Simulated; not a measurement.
**Question.** BeO (wurtzite, P6_3mc) is relaxed with the unnamed program at the HSE06 level (PAW). What lattice parameters of the conventional cell result?

**Answer.** a = 2.686 Å, c = 4.359 Å.

**Question.** Give the free coordinates with the occupied sites.

**Answer.** In one choice of origin and axes:

```json
[
 {"atom": "Be", "site": "2b", "symmetry": "3m.", "x": "0.6667", "y": "0.3333", "z": "0.4998"},
 {"atom": "O", "site": "2b", "symmetry": "3m.", "x": "0.3333", "y": "0.6667", "z": "0.3777"}
]
```

**Question.** Is it a metal or does it have a gap at this level?

**Answer.** A gap of 9.64 eV, direct.

Measured, for comparison: gap (eV) 11.29 [Γ/Γ; static lattice; as given in Anna Miglio, Véronique Brousseau-Couture, Emile Godbout et al., npj Computational Materials (2020), arXiv:2011.12765] against 9.64. The calculation is for a static lattice.

The HSE06 relaxation kept the symmetry of its start. The hybrid was solved on a coarse mesh, the path and, where they were found, the r²SCAN edge points; its band edges are the extreme levels among these.

Potentials: the earlier of the program's two PAW sets. The files were generated under PBE; for other functionals the program regenerates the frozen cores, and for LDA and PBEsol the local potential too.
